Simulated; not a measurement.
ScIr (CsCl type, space group No. 221), PBE in a plane-wave PAW code, all energies at zero smearing, with the estimated change up to a 700 eV cutoff added, with one set of potentials and settings (totals compare only within such a set). Cell of 2 atoms (1 Sc, 1 Ir): -14073.170 eV.

```json
[
 {"element": "Sc", "reference phase": "P6_3/mmc, 2 atoms in the cell", "E (eV/atom)": "-2135.8097"},
 {"element": "Ir", "reference phase": "Fm-3m, 1 atoms in the cell", "E (eV/atom)": "-11935.3137"}
]
```

Formation energy per atom, worked out: (-14073.170 − 1×(-2135.8097) − 1×(-11935.3137))/2 = -1.023 eV/atom (-99 kJ per mol of atoms), at 0 K, without zero-point energy or fitted corrections.

Measured, for comparison: ΔH_f (eV/atom) -0.93 [room temperature; 298 K; as given in Amanda Wang, Ryan Kingsbury, Matthew McDermott et al., Scientific Reports (2021), doi:10.1038/s41598-021-94550-5] against -1.02. The calculation is for a static lattice.

Space group Pm-3m (CsCl type). The workflow started from a Materials Project entry (that database holds measured and hypothetical structures alike); the Crystallography Open Database files this formula in space group No. 221, but the cells were not matched. Its standing as an ambient phase is unchecked. Symmetry was held in the PBE relaxation; of distortions, only those at the zone centre were tested. No spin polarisation was allowed. The references are the lowest solids computed at this level, not always the standard phases. Scalar-relativistic: spin–orbit coupling is off unless named, which matters more the heavier the elements.

Potentials: the later of the program's two PAW sets.
